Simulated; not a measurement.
# BNH (doublet): one geometry, many settings at distance B1–N2 = 2.704 Å

What do other methods and options give for BNH (doublet) at this geometry, and how long do they take?

The runs use an electronic-structure code, Gaussian basis; the settings change from run to run.

24 further runs of the same task are left out: 5 for a known fault of the program, 16 that didn't finish, 3 set aside as unsound or not needed.

## (1) What is computed

The geometry derives from a PBE0/def2-TZVP stationary point (not a proven minimum). One bond is set to the value named and the two fragments are kept rigid.

3 atoms, charge 0, spin multiplicity 2.

Atoms are counted from 1 here; the program's logs count them from 0.

Bond lengths: N2–H3 0.993 Å.

Geometry (Å):

```xyz
3
BHN
B     0.0000    0.0000    2.1335
N     0.0000    0.0000   -0.5705
H     0.0000    0.0000   -1.5631
```

## (2) CISD/6-31G

Input file in.yaml:

```yaml
crystal:
  periodic: [false, false, false]
  atoms:
    - {symbol: B, position_ang: [0.000000, 0.000000, 2.133546]}
    - {symbol: N, position_ang: [0.000000, 0.000000, -0.570454]}
    - {symbol: H, position_ang: [0.000000, 0.000000, -1.563093]}
basis:
  gaussian: {orbitals: 6-31G}
magnetization: {spin_polarized: false, initial_magnetization: 1}
correlation: {active_space: {ras: {orbitals: [6, 1, 13], electrons: 13, max_holes: 2, max_particles: 2}, fixed_orbitals: true}}
accuracy: high
```

On the command line:

```sh
$ dft run in.yaml --threads 1 --pin off --events-out ev --progress --plain --max-ram 2393MiB
```

Log:

```text
Functional definition: HF
  name "HF"
  cite "Fock, Z. Phys. 61, 126 (1930) doi:10.1007/BF01340294"
  parent pbe
  exchange = exact_x
  correlation = 0
463 factors; integrals over basis functions are off by at most 2.4e-9 eV
mean field evaluation 1: about -2156.1397 eV, gradient 2.9e1 eV
mean field evaluation 2: about -2156.1398 eV, gradient 2.9e1 eV
mean field evaluation 4: about -2157.7443 eV, gradient 2.1e1 eV
mean field evaluation 8: about -2159.4126 eV, gradient 3.4e-1 eV
mean field evaluation 16: about -2159.4124 eV, gradient 1.1e-8 eV
mean field evaluation 32: about -2159.4124 eV, gradient 3.2e-2 eV
mean field evaluation 64: about -2159.4122 eV, gradient 1.7e-1 eV
mean field evaluation 96: about -2159.3647 eV, gradient 5.0e-1 eV
mean field evaluation 128: about -2159.0311 eV, gradient 1.4e0 eV
mean field -2159.41237439 eV, -79.3569410565 hartree, gradient 1.1e-8 eV, S^2 0.750000; 16 other end points of the search recorded, 0 dependent functions left out
reference -2159.41237439 eV, -79.3569410565 hartree; 7, 6 occupied and 13, 14 virtual orbitals, 463 factors
state -2162.92076064 eV, -79.4858718730 hartree
Total energy: -2162.92076064 eV, -79.4858718730 hartree
```

Wall time 0.96 s (1 thread of Arm Neoverse V2, shared host).

From the report: 5,272 determinants.

## (3) CCSD(T) on UHF/6-31G

Input file in.yaml:

```yaml
crystal:
  periodic: [false, false, false]
  atoms:
    - {symbol: B, position_ang: [0.000000, 0.000000, 2.133546]}
    - {symbol: N, position_ang: [0.000000, 0.000000, -0.570454]}
    - {symbol: H, position_ang: [0.000000, 0.000000, -1.563093]}
basis:
  gaussian: {orbitals: 6-31G}
magnetization: {spin_polarized: true, initial_magnetization: 1}
correlation: {method: ccsd_t, electrons: all, diis_vectors: 12}
```

Launched as before.

Log:

```text
Functional definition: HF
  name "HF"
  cite "Fock, Z. Phys. 61, 126 (1930) doi:10.1007/BF01340294"
  parent pbe
  exchange = exact_x
  correlation = 0
290 factors; integrals over basis functions are off by at most 3.7e-4 eV
mean field evaluation 1: about -2156.1017 eV, gradient 2.1e1 eV
mean field evaluation 2: about -2156.1021 eV, gradient 2.1e1 eV
mean field evaluation 4: about -2159.2342 eV, gradient 3.1e0 eV
mean field evaluation 8: about -2159.0969 eV, gradient 1.6e0 eV
mean field evaluation 16: about -2162.2981 eV, gradient 4.5e-2 eV
mean field evaluation 32: about -2156.1022 eV, gradient 2.1e1 eV
mean field evaluation 64: about -2159.2730 eV, gradient 1.6e0 eV
mean field evaluation 96: about -2161.2272 eV, gradient 3.3e-2 eV
mean field evaluation 128: about -2162.2475 eV, gradient 1.4e0 eV
mean field evaluation 160: about -2162.2531 eV, gradient 6.2e-1 eV
mean field evaluation 192: about -2159.4172 eV, gradient 6.4e-1 eV
mean field evaluation 224: about -2162.2981 eV, gradient 3.0e-2 eV
mean field evaluation 256: about -2161.1832 eV, gradient 4.6e-4 eV
mean field evaluation 288: about -2161.1825 eV, gradient 6.7e-2 eV
mean field evaluation 320: about -2160.2997 eV, gradient 5.4e0 eV
mean field evaluation 352: about -2159.1181 eV, gradient 7.7e-1 eV
mean field evaluation 384: about -2159.4170 eV, gradient 1.1e-1 eV
mean field evaluation 416: about -2159.3035 eV, gradient 7.0e-3 eV
mean field evaluation 448: about -2159.3020 eV, gradient 1.0e-1 eV
mean field evaluation 480: about -2162.2981 eV, gradient 5.8e-4 eV
mean field evaluation 512: about -2161.1832 eV, gradient 1.2e-2 eV
mean field evaluation 544: about -2161.2172 eV, gradient 6.6e-1 eV
mean field evaluation 576: about -2159.3334 eV, gradient 2.0e0 eV
mean field evaluation 608: about -2159.3021 eV, gradient 1.2e-1 eV
mean field evaluation 640: about -2158.7457 eV, gradient 2.2e0 eV
mean field evaluation 672: about -2157.1341 eV, gradient 2.5e0 eV
mean field evaluation 704: about -2157.3993 eV, gradient 3.9e-2 eV
mean field evaluation 736: about -2158.3977 eV, gradient 1.3e-3 eV
mean field evaluation 768: about -2158.2371 eV, gradient 3.3e0 eV
mean field evaluation 800: about -2162.2942 eV, gradient 2.6e-1 eV
mean field evaluation 832: about -2162.2981 eV, gradient 7.5e-3 eV
mean field evaluation 864: about -2159.4235 eV, gradient 8.4e-2 eV
mean field evaluation 896: about -2158.8304 eV, gradient 1.6e-3 eV
mean field evaluation 928: about -2159.3034 eV, gradient 5.4e-2 eV
mean field evaluation 960: about -2161.2272 eV, gradient 1.1e-4 eV
mean field evaluation 992: about -2158.4721 eV, gradient 2.5e-1 eV
mean field evaluation 1024: about -2157.3263 eV, gradient 2.6e-2 eV
mean field evaluation 1056: about -2162.2979 eV, gradient 3.4e-1 eV
mean field evaluation 1088: about -2161.1829 eV, gradient 4.4e-2 eV
mean field evaluation 1120: about -2152.2923 eV, gradient 3.3e0 eV
mean field evaluation 1152: about -2159.3035 eV, gradient 4.9e-4 eV
mean field evaluation 1184: about -2158.8176 eV, gradient 7.6e-1 eV
mean field evaluation 1216: about -2162.2970 eV, gradient 8.2e-2 eV
mean field evaluation 1248: about -2162.2981 eV, gradient 1.3e-3 eV
mean field evaluation 1280: about -2161.2272 eV, gradient 2.5e-2 eV
mean field evaluation 1312: about -2159.4213 eV, gradient 1.4e-1 eV
mean field evaluation 1344: about -2159.2990 eV, gradient 6.6e-1 eV
mean field evaluation 1376: about -2159.1904 eV, gradient 1.1e0 eV
mean field evaluation 1408: about -2158.8300 eV, gradient 1.5e-1 eV
mean field evaluation 1440: about -2158.6760 eV, gradient 6.6e-3 eV
mean field evaluation 1472: about -2159.1002 eV, gradient 3.6e-6 eV
mean field -2162.29808217 eV, -79.4629888616 hartree, gradient 2.2e-6 eV, S^2 1.755623; 28 other end points of the search recorded, 0 dependent functions left out
determinant -2162.29808217 eV, -79.4629888616 hartree, with singles and doubles -2165.38091745 eV, -79.5762809683 hartree
determinant -2161.67278246 eV, -79.4400095209 hartree, with singles and doubles -2164.74850033 eV, -79.5530400680 hartree
determinant -2161.22721386 eV, -79.4236351769 hartree, with singles and doubles -2164.81677738 eV, -79.5555492031 hartree
determinant -2161.18320629 eV, -79.4220179286 hartree, with singles and doubles -2164.76169752 eV, -79.5535250555 hartree
determinant -2160.67144972 eV, -79.4032112215 hartree, with singles and doubles -2164.34180084 eV, -79.5380941373 hartree
determinant -2159.75532252 eV, -79.3695441678 hartree, with singles and doubles -2161.81820882 eV, -79.4453538410 hartree
determinant -2159.42146896 eV, -79.3572752758 hartree, with singles and doubles -2163.15401664 eV, -79.4944438731 hartree
determinant -2159.30354943 eV, -79.3529418131 hartree, with singles and doubles -2162.94054222 eV, -79.4865988326 hartree
determinant -2159.10018369 eV, -79.3454682599 hartree, with singles and doubles -2163.82459743 eV, -79.5190872625 hartree
determinant -2158.83036977 eV, -79.3355527812 hartree, with singles and doubles -2162.52235648 eV, -79.4712307904 hartree
reference -2162.29808217 eV, -79.4629888616 hartree; 7, 6 occupied and 13, 14 virtual orbitals, 290 factors
second order -2.22327820 eV of doubles, -0.00000000 eV of singles
cycle   1  -3.08192646 eV  change    9.1e-4 eV  update   2.8e-3
cycle   2  -3.08175697 eV  change    1.7e-4 eV  update   2.4e-3
cycle   3  -3.08206909 eV  change   -3.1e-4 eV  update   1.9e-3
cycle   4  -3.08357352 eV  change   -1.5e-3 eV  update   1.5e-3
cycle   5  -3.08493206 eV  change   -1.4e-3 eV  update   1.1e-3
cycle   6  -3.08650868 eV  change   -1.6e-3 eV  update   1.0e-3
cycle   7  -3.08682525 eV  change   -3.2e-4 eV  update   8.7e-4
cycle   8  -3.08630814 eV  change    5.2e-4 eV  update   6.6e-4
cycle   9  -3.08640405 eV  change   -9.6e-5 eV  update   4.6e-4
cycle  10  -3.08702833 eV  change   -6.2e-4 eV  update   3.4e-4
cycle  11  -3.08730581 eV  change   -2.8e-4 eV  update   2.5e-4
cycle  12  -3.08717150 eV  change    1.3e-4 eV  update   1.5e-4
cycle  13  -3.08716263 eV  change    8.9e-6 eV  update   7.2e-5
cycle  14  -3.08719783 eV  change   -3.5e-5 eV  update   3.7e-5
cycle  15  -3.08721168 eV  change   -1.4e-5 eV  update   2.3e-5
cycle  16  -3.08722239 eV  change   -1.1e-5 eV  update   1.6e-5
perturbative correction -0.03607934 eV, -0.0013258913 hartree
Total energy: -2165.42138390 eV, -79.5777680831 hartree
```

Wall time 1.6 s (1 thread of Arm Neoverse V2, shared host).

From the report: ⟨S²⟩ of the determinant 1.756 (pure doublet: 0.75); correlation -3.1233 eV; T1 0.019; largest double amplitude 0.11. The determinant is far from a pure spin state, so its energy mixes those of several spin states (harmless only where they are near-degenerate, as at dissociation).

## (4) BCCD(T)/6-31G

in.yaml, as its differences from that of step 3:

```diff
@@ -8,3 +8,5 @@
   gaussian: {orbitals: 6-31G}
-magnetization: {spin_polarized: true, initial_magnetization: 1}
-correlation: {method: ccsd_t, electrons: all, diis_vectors: 12}
+magnetization: {spin_polarized: false, initial_magnetization: 1}
+hamiltonian: {xc: {name: PBE0}}
+correlation: {method: bccd_t, electrons: valence}
+accuracy: high
```

The command is unchanged.

Log:

```text
Functional definition: PBE0
  name "PBE0"
  cite "Adamo & Barone, J. Chem. Phys. 110, 6158 (1999) doi:10.1063/1.478522"
  cite "Perdew, Burke & Ernzerhof, Phys. Rev. Lett. 77, 3865 (1996) doi:10.1103/PhysRevLett.77.3865"
  parent pbe
  parameter a = 0.25
  parameter kappa = 0.804
  parameter beta = 0.06672455060314922
  exchange = (1 - a)*pbe_x(kappa = kappa, mu = beta*pi^2/3) + a*exact_x
  correlation = pbe_c(beta = beta)
463 factors; integrals over basis functions are off by at most 2.4e-9 eV
mean field evaluation 1: about -2162.0790 eV, gradient 4.4e1 eV
mean field evaluation 2: about -2162.0782 eV, gradient 4.4e1 eV
mean field evaluation 4: about -2166.0794 eV, gradient 1.8e1 eV
mean field evaluation 8: about -2166.0793 eV, gradient 1.8e1 eV
mean field evaluation 16: about -2169.3093 eV, gradient 2.2e-8 eV
mean field evaluation 32: about -2085.3641 eV, gradient 7.3e1 eV
mean field -2169.30927284 eV, -79.7206453662 hartree, gradient 5.1e-8 eV, S^2 0.750000; 2 other end points of the search recorded, 0 dependent functions left out
mean field evaluation 64: about -2159.0644 eV, gradient 4.0e0 eV
unrestricted determinant -2162.29807332 eV, -79.4629885361 hartree, S^2 1.7556
2 core orbitals not correlated: weight in the atoms' cores, before any rotation towards them, 1.000 or more for the frozen orbitals, at most 0.000 for the correlated occupied ones
reference -2158.56356044 eV, -79.3257477193 hartree; 5, 4 occupied and 13, 14 virtual orbitals, 463 factors
second order -5.21775646 eV of doubles, -0.48425446 eV of singles
cycle   1  -4.63803771 eV  change   -1.8e-1 eV  update   1.8e-1
cycle   2  -5.25821019 eV  change   -6.2e-1 eV  update   8.7e-2
cycle   3  -5.33591732 eV  change   -7.8e-2 eV  update   7.8e-2
cycle   4  -5.60984120 eV  change   -2.7e-1 eV  update   6.3e-2
cycle   5  -5.70853913 eV  change   -9.9e-2 eV  update   6.3e-2
cycle   6  -5.89327715 eV  change   -1.8e-1 eV  update   6.1e-2
cycle   7  -6.00806224 eV  change   -1.1e-1 eV  update   6.0e-2
cycle   8  -6.14578949 eV  change   -1.4e-1 eV  update   5.8e-2
cycle   9  -6.24325146 eV  change   -9.7e-2 eV  update   5.4e-2
cycle  10  -6.33639865 eV  change   -9.3e-2 eV  update   5.1e-2
cycle  11  -6.74724326 eV  change   -4.1e-1 eV  update   4.7e-2
cycle  12  -6.62772706 eV  change    1.2e-1 eV  update   2.6e-2
cycle  13  -6.70237630 eV  change   -7.5e-2 eV  update   2.6e-2
cycle  14  -6.69537329 eV  change    7.0e-3 eV  update   1.7e-2
cycle  15  -6.73073294 eV  change   -3.5e-2 eV  update   1.5e-2
cycle  16  -6.73208687 eV  change   -1.4e-3 eV  update   1.1e-2
cycle  17  -6.71495627 eV  change    1.7e-2 eV  update   1.1e-2
cycle  18  -6.71110118 eV  change    3.9e-3 eV  update   1.6e-2
cycle  19  -6.74842803 eV  change   -3.7e-2 eV  update   1.6e-2
cycle  20  -6.75358294 eV  change   -5.2e-3 eV  update   5.7e-3
cycle  21  -6.75270495 eV  change    8.8e-4 eV  update   4.9e-3
cycle  22  -6.74898539 eV  change    3.7e-3 eV  update   3.7e-3
cycle  23  -6.74710718 eV  change    1.9e-3 eV  update   3.0e-3
cycle  24  -6.74546617 eV  change    1.6e-3 eV  update   2.5e-3
cycle  25  -6.74485978 eV  change    6.1e-4 eV  update   1.5e-3
cycle  26  -6.74480054 eV  change    5.9e-5 eV  update   1.2e-3
cycle  27  -6.74459765 eV  change    2.0e-4 eV  update   6.8e-4
cycle  28  -6.74451847 eV  change    7.9e-5 eV  update   5.9e-4
cycle  29  -6.74468470 eV  change   -1.7e-4 eV  update   4.3e-4
cycle  30  -6.74480636 eV  change   -1.2e-4 eV  update   2.0e-4
cycle  31  -6.74479335 eV  change    1.3e-5 eV  update   1.1e-4
cycle  32  -6.74472245 eV  change    7.1e-5 eV  update   6.3e-5
cycle  33  -6.74470136 eV  change    2.1e-5 eV  update   3.9e-5
cycle  34  -6.74471718 eV  change   -1.6e-5 eV  update   2.4e-5
cycle  35  -6.74473916 eV  change   -2.2e-5 eV  update   1.6e-5
cycle  36  -6.74474901 eV  change   -9.8e-6 eV  update   9.1e-6
cycle  37  -6.74475287 eV  change   -3.9e-6 eV  update   5.5e-6
cycle  38  -6.74475514 eV  change   -2.3e-6 eV  update   3.9e-6
cycle  39  -6.74475660 eV  change   -1.5e-6 eV  update   2.7e-6
cycle  40  -6.74475706 eV  change   -4.7e-7 eV  update   1.8e-6
cycle  41  -6.74475724 eV  change   -1.7e-7 eV  update   1.1e-6
cycle  42  -6.74475704 eV  change    2.0e-7 eV  update   6.5e-7
cycle  43  -6.74475677 eV  change    2.6e-7 eV  update   4.9e-7
cycle  44  -6.74475670 eV  change    6.8e-8 eV  update   3.1e-7
cycle  45  -6.74475668 eV  change    2.9e-8 eV  update   2.3e-7
cycle  46  -6.74475665 eV  change    2.3e-8 eV  update   2.0e-7
cycle  47  -6.74475664 eV  change    9.4e-9 eV  update   1.6e-7
cycle  48  -6.74475665 eV  change   -5.0e-9 eV  update   1.3e-7
cycle  49  -6.74475674 eV  change   -9.2e-8 eV  update   1.1e-7
cycle  50  -6.74475683 eV  change   -8.7e-8 eV  update   8.6e-8
cycle  51  -6.74475690 eV  change   -7.3e-8 eV  update   6.2e-8
cycle  52  -6.74475696 eV  change   -6.3e-8 eV  update   4.7e-8
cycle  53  -6.74475700 eV  change   -3.4e-8 eV  update   3.5e-8
cycle  54  -6.74475701 eV  change   -1.2e-8 eV  update   2.5e-8
cycle  55  -6.74475701 eV  change  -9.0e-10 eV  update   1.9e-8
cycle  56  -6.74475701 eV  change   -4.3e-9 eV  update   1.3e-8
cycle  57  -6.74475701 eV  change    4.7e-9 eV  update   9.6e-9
cycle  58  -6.74475701 eV  change   1.7e-10 eV  update   7.0e-9
cycle  59  -6.74475701 eV  change    1.9e-9 eV  update   5.4e-9
cycle  60  -6.74475701 eV  change  -6.6e-10 eV  update   3.9e-9
cycle  61  -6.74475701 eV  change  -3.2e-10 eV  update   2.8e-9
cycle  62  -6.74475701 eV  change   -2.0e-9 eV  update   2.0e-9
cycle  63  -6.74475701 eV  change   -1.4e-9 eV  update   1.4e-9
cycle  64  -6.74475701 eV  change  -9.5e-10 eV  update  7.5e-10
cycle  65  -6.74475701 eV  change  -6.0e-10 eV  update  4.3e-10
perturbative correction -0.04042725 eV, -0.0014856742 hartree
WARN: these amplitudes may be one of several solutions (largest doubles amplitude 0.10, level shift 4.42 eV)
Total energy: -2165.34874471 eV, -79.5750986421 hartree
```

Run time: 1.9 s. Hardware: 1 thread of Arm Neoverse V2, shared host.

From the report: correlation -6.7852 eV; largest double amplitude 0.10. The report flags that the cluster equations may have other roots.

(Continued in part 2 of 2.)
